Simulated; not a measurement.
# NH₃− (quartet): the correlation ladder, aug-cc-pVDZ, part 2 of 2

Gaussian basis; aug-cc-pVDZ, core rule «outside noble gas», up to 1 orbitals frozen.

## (7) CCSDT(Q) on ROHF

The input, in.yaml:

```yaml
crystal:
  periodic: [false, false, false]
  atoms:
    - {symbol: N, position_ang: [0.001986, 0.002583, -0.071414]}
    - {symbol: H, position_ang: [0.931127, -0.002562, 0.357291]}
    - {symbol: H, position_ang: [-0.488328, 0.797474, 0.346746]}
    - {symbol: H, position_ang: [-0.470402, -0.830804, 0.288354]}
basis:
  gaussian: {orbitals: aug-cc-pVDZ}
total_charge: -1
magnetization: {spin_polarized: false, initial_magnetization: 3}
correlation: {method: ccsdt_q, electrons: outside_noble_gas}
```

Command:

```bash
$ dft run in.yaml --threads 1 --pin off --events-out ev --progress --plain --max-ram 2393MiB
```

Standard output, shortened:

```text
Functional definition: HF
  name "HF"
  cite "Fock, Z. Phys. 61, 126 (1930) doi:10.1007/BF01340294"
  parent pbe
[...]
838 factors; integrals over basis functions are off by at most 1.6e-7 eV
[...]
a density is far from that of the atoms, so the factors are made again for it
865 factors; integrals over basis functions are off by at most 1.1e-7 eV
[...]
mean field -1523.37943469 eV, -55.9831616412 hartree, gradient 8.2e-6 eV, S^2 3.750000; 17 other end points of the search recorded, 0 dependent functions left out
[...]
determinant -1523.37943469 eV, -55.9831616412 hartree, with singles and doubles -1528.41911247 eV, -56.1683663835 hartree
determinant -1523.37899893 eV, -55.9831456272 hartree, with singles and doubles -1528.41842906 eV, -56.1683412687 hartree
determinant -1521.99029492 eV, -55.9321116961 hartree, with singles and doubles -1527.06856000 eV, -56.1187344956 hartree
[...]
determinant -1520.45088310 eV, -55.8755393552 hartree, with singles and doubles -1525.45880139 eV, -56.0595769581 hartree
determinant -1520.45029724 eV, -55.8755178255 hartree, with singles and doubles -1525.46159861 eV, -56.0596797540 hartree
determinant -1523.37943469 eV, -55.9831616412 hartree, with singles and doubles -1528.42699819 eV, -56.1686561783 hartree
determinant -1523.37899893 eV, -55.9831456272 hartree, with singles and doubles -1528.42702282 eV, -56.1686570837 hartree
1 core orbitals not correlated: weight in the atoms' cores, before any rotation towards them, 1.000 or more for the frozen orbitals, at most 0.000 for the correlated occupied ones
reference -1523.37943469 eV, -55.9831616412 hartree; 6, 3 occupied and 43, 46 virtual orbitals, 865 factors
second order -4.38956894 eV of doubles, -0.06524681 eV of singles
cycle   1  -4.86753942 eV  change   -4.1e-1 eV  update   6.0e-2
[...]
cycle  15  -5.17836311 eV  change    2.8e-7 eV  update   9.3e-7
perturbative correction -0.00642492 eV, -0.0002361114 hartree
Total energy: -1528.56422272 eV, -56.1736990870 hartree
```

Wall time 70 s (1 thread of Intel Xeon at 2.80GHz, shared host); peak memory 0.53 GiB.

From the report: correlation -5.1848 eV; T1 0.024; largest double amplitude 0.04.

## (8) CCSDT(Q) on UHF

in.yaml: that of step 7 with these lines changed.

```diff
@@ -10,3 +10,3 @@
 total_charge: -1
-magnetization: {spin_polarized: false, initial_magnetization: 3}
+magnetization: {spin_polarized: true, initial_magnetization: 3}
 correlation: {method: ccsdt_q, electrons: outside_noble_gas}
```

The command is unchanged.

Standard output, shortened:

```text
Functional definition: HF
  name "HF"
  cite "Fock, Z. Phys. 61, 126 (1930) doi:10.1007/BF01340294"
  parent pbe
[...]
838 factors; integrals over basis functions are off by at most 1.6e-7 eV
[...]
a density is far from that of the atoms, so the factors are made again for it
865 factors; integrals over basis functions are off by at most 1.3e-7 eV
[...]
mean field -1523.48652929 eV, -55.9870972950 hartree, gradient 8.0e-6 eV, S^2 3.758241; 18 other end points of the search recorded, 0 dependent functions left out
determinant -1523.48652929 eV, -55.9870972950 hartree, with singles and doubles -1528.41991012 eV, -56.1683956966 hartree
determinant -1523.48609158 eV, -55.9870812096 hartree, with singles and doubles -1528.41984173 eV, -56.1683931832 hartree
determinant -1522.09943596 eV, -55.9361225555 hartree, with singles and doubles -1527.06968620 eV, -56.1187758829 hartree
[...]
determinant -1520.56076932 eV, -55.8795775993 hartree, with singles and doubles -1525.45970559 eV, -56.0596101868 hartree
determinant -1520.56017283 eV, -55.8795556789 hartree, with singles and doubles -1525.46191726 eV, -56.0596914640 hartree
determinant -1523.48652929 eV, -55.9870972950 hartree, with singles and doubles -1528.42854658 eV, -56.1687130807 hartree
determinant -1523.48609158 eV, -55.9870812096 hartree, with singles and doubles -1528.42857910 eV, -56.1687142759 hartree
1 core orbitals not correlated: weight in the atoms' cores, before any rotation towards them, 1.000 or more for the frozen orbitals, at most 0.000 for the correlated occupied ones
reference -1523.48652929 eV, -55.9870972950 hartree; 6, 3 occupied and 43, 46 virtual orbitals, 865 factors
second order -4.34692632 eV of doubles, -0.00000000 eV of singles
cycle   1  -4.75952650 eV  change   -4.1e-1 eV  update   5.9e-2
[...]
cycle  15  -5.07177583 eV  change    3.7e-7 eV  update   9.4e-7
perturbative correction -0.00644656 eV, -0.0002369067 hartree
Total energy: -1528.56475168 eV, -56.1737185257 hartree
```

Run time: 49 s. Hardware: 1 thread of Intel Xeon at 2.80GHz, shared host; peak memory 0.43 GiB.

From the report: ⟨S²⟩ of the determinant 3.758 (pure quartet: 3.75); correlation -5.0782 eV; T1 0.021; largest double amplitude 0.04.

## (9) CASSCF and MRCISD+Q, 9 electrons in 7 orbitals

in.yaml: that of step 8 with these lines changed.

```diff
@@ -10,3 +10,3 @@
 total_charge: -1
-magnetization: {spin_polarized: true, initial_magnetization: 3}
-correlation: {method: ccsdt_q, electrons: outside_noble_gas}
+magnetization: {spin_polarized: false, initial_magnetization: 3}
+correlation: {method: fic_mrcisd_q, electrons: outside_noble_gas, active_space: {window: {electrons: 9, orbitals: 7}, shells: [{species: H, l: s, shell: 1}, {species: "N", l: s, shell: 2}, {species: "N", l: p, shell: 2}]}}
```

Launched as before.

Standard output, shortened:

```text
Functional definition: HF
  name "HF"
  cite "Fock, Z. Phys. 61, 126 (1930) doi:10.1007/BF01340294"
  parent pbe
[...]
838 factors; integrals over basis functions are off by at most 1.6e-7 eV
[...]
a density is far from that of the atoms, so the factors are made again for it
865 factors; integrals over basis functions are off by at most 1.3e-7 eV
[...]
mean field -1523.37943467 eV, -55.9831616405 hartree, gradient 8.6e-6 eV, S^2 3.750000; 11 other end points of the search recorded, 0 dependent functions left out
reference -1523.37943467 eV, -55.9831616405 hartree; 7, 4 occupied and 43, 46 virtual orbitals, 865 factors
state -1523.92147826 eV, -56.0030813748 hartree
contracted CI cycle   1: correlation 0.00000000 eV, 0.0000000000 hartree, residual 2.06e1 eV
contracted CI cycle   2: correlation -4.15396083 eV, -0.1526552450 hartree, residual 3.94e0 eV
contracted CI cycle   3: correlation -4.33012152 eV, -0.1591290308 hartree, residual 1.04e0 eV
contracted CI cycle   4: correlation -4.34438321 eV, -0.1596531384 hartree, residual 3.05e-1 eV
contracted CI cycle   5: correlation -4.34555893 eV, -0.1596963450 hartree, residual 8.43e-2 eV
contracted CI cycle   6: correlation -4.34564989 eV, -0.1596996879 hartree, residual 2.52e-2 eV
contracted CI cycle   7: correlation -4.34565861 eV, -0.1597000084 hartree, residual 7.46e-3 eV
contracted CI cycle   8: correlation -4.34565942 eV, -0.1597000379 hartree, residual 2.42e-3 eV
contracted CI cycle   9: correlation -4.34565950 eV, -0.1597000410 hartree, residual 7.60e-4 eV
state -1523.92147826 eV, -56.0030813748 hartree; corrected -1528.51857191 eV, -56.1720214507 hartree
Total energy: -1528.51857191 eV, -56.1720214507 hartree
Checks for a lower state left out: starts, orbital_swaps
```

Wall time 5 s (1 thread of Intel Xeon at 2.80GHz, shared host).

From the report: 130 determinants; active occupations 2.00, 2.00, 1.98, 1.00, 1.00, 1.00, 0.02.

## (10) CASSCF and NEVPT2, 9 electrons in 7 orbitals

The input, in.yaml:

```yaml
crystal:
  periodic: [false, false, false]
  atoms:
    - {symbol: N, position_ang: [0.001986, 0.002583, -0.071414]}
    - {symbol: H, position_ang: [0.931127, -0.002562, 0.357291]}
    - {symbol: H, position_ang: [-0.488328, 0.797474, 0.346746]}
    - {symbol: H, position_ang: [-0.470402, -0.830804, 0.288354]}
basis:
  gaussian: {orbitals: aug-cc-pVDZ}
total_charge: -1
magnetization: {spin_polarized: false, initial_magnetization: 3}
correlation: {method: sc_nevpt2, electrons: outside_noble_gas, active_space: {window: {electrons: 9, orbitals: 7}, shells: [{species: H, l: s, shell: 1}, {species: "N", l: s, shell: 2}, {species: "N", l: p, shell: 2}]}}
```

The command is unchanged.

Standard output, shortened:

```text
Functional definition: HF
  name "HF"
  cite "Fock, Z. Phys. 61, 126 (1930) doi:10.1007/BF01340294"
  parent pbe
[...]
838 factors; integrals over basis functions are off by at most 1.6e-7 eV
[...]
a density is far from that of the atoms, so the factors are made again for it
865 factors; integrals over basis functions are off by at most 1.3e-7 eV
[...]
mean field -1523.37943467 eV, -55.9831616405 hartree, gradient 8.6e-6 eV, S^2 3.750000; 11 other end points of the search recorded, 0 dependent functions left out
reference -1523.37943467 eV, -55.9831616405 hartree; 7, 4 occupied and 43, 46 virtual orbitals, 865 factors
state -1523.92147826 eV, -56.0030813748 hartree
state -1523.92147826 eV, -56.0030813748 hartree; corrected -1527.47358763 eV, -56.1336189865 hartree
Total energy: -1527.47358763 eV, -56.1336189865 hartree
Checks for a lower state left out: starts, orbital_swaps
```

Wall time 4.1 s (1 thread of Intel Xeon at 2.80GHz, shared host).

From the report: 130 determinants; active occupations 2.00, 2.00, 1.98, 1.00, 1.00, 1.00, 0.02.

## (11) How many determinants matter

Natural occupations of the CASSCF valence state about the gap (report; correlated orbitals 1 to 7): 2.000, 1.999, 1.981, 1.001, 1.000, 1.000, 0.019. The count of effectively unpaired electrons, Σ n²(2 − n)², is 3.00; a single determinant of this spin has 3.

## (12) The ladder

The yardstick is UCCSDT(Q), where the cluster series has nearly closed. Rows without a time are mean-field rows or come out of runs for another level: lower rungs of the coupled-cluster runs, CASSCF and MRCISD of the multireference runs, or the Hartree-Fock search.

Differences are taken before rounding.

```csv
method,energy from the lowest ROHF (kJ/mol),from UCCSDT(Q) (kJ/mol),time
ROHF,0.0,+500.3,
UHF,-10.3,+490.0,0.91 s
RMP2,-429.8,+70.5,
UMP2,-429.8,+70.5,
CISD,-467.5,+32.8,12 s
RCCSD,-487.0,+13.3,
UCCSD,-487.2,+13.1,
RCCSD(T),-498.2,+2.1,15 s
UCCSD(T),-498.3,+2.0,14 s
BCCD(T),-498.3,+2.1,15 s
RCCSDT,-499.6,+0.7,
UCCSDT,-499.7,+0.6,
RCCSDT(Q),-500.3,+0.1,70 s
UCCSDT(Q),-500.3,0,49 s
CASSCF valence,-52.3,+448.0,
NEVPT2 valence,-395.0,+105.3,4.1 s
MRCISD valence,-471.6,+28.7,
MRCISD+Q valence,-495.9,+4.5,5 s
```

Among the levels timed on like hardware and quicker than the yardstick, those that no quicker one beats, quickest first: UHF (0.91 s, +490.0 kJ/mol); NEVPT2 valence (4.1 s, +105.3 kJ/mol); MRCISD+Q valence (5 s, +4.5 kJ/mol); UCCSD(T) (14 s, +2.0 kJ/mol).

## (13) Results

This closing draws on all 2 parts.

| quantity | value |
| --- | --- |
| UCCSDT(Q) from the ROHF energy | -5.1853 eV |
| RMP2 from UCCSDT(Q) | +70.5 kJ/mol |
| UMP2 from UCCSDT(Q) | +70.5 kJ/mol |
| RCCSD from UCCSDT(Q) | +13.3 kJ/mol |
| RCCSD(T) from UCCSDT(Q) | +2.1 kJ/mol |
| UCCSD(T) from UCCSDT(Q) | +2.0 kJ/mol |
| RCCSDT(Q) from UCCSDT(Q) | +0.1 kJ/mol |
| NEVPT2 valence from UCCSDT(Q) | +105.3 kJ/mol |
| MRCISD+Q valence from UCCSDT(Q) | +4.5 kJ/mol |
| levels within 1 kcal/mol (43 meV) | RCCSD(T), UCCSD(T), BCCD(T), RCCSDT, UCCSDT, RCCSDT(Q) |
| T1 diagnostic | 0.024 |
| effectively unpaired electrons | 3.00 |

RCCSD(T) misses by +2.1 kJ/mol, 0.4 % of the correlation energy. One determinant dominates. Of the multireference levels listed MRCISD+Q valence comes nearest in total energy (+4.5 kJ/mol), which doesn't show that its space is the better one. These misses are within one basis, not against nature; the frozen cores of restricted and unrestricted runs differ, which can shift their rows. The highest orbital lies above zero: the basis alone holds the extra electron.

With open shells the CI space here admits some higher excitations, so it is larger than plain CISD.

UCCSD(T) reaches 2.0 kJ/mol from the reference in 14 s, where UCCSDT(Q) took 49 s; the quickest level in the cost chart, UHF, takes 0.91 s and misses by 490.0 kJ/mol.
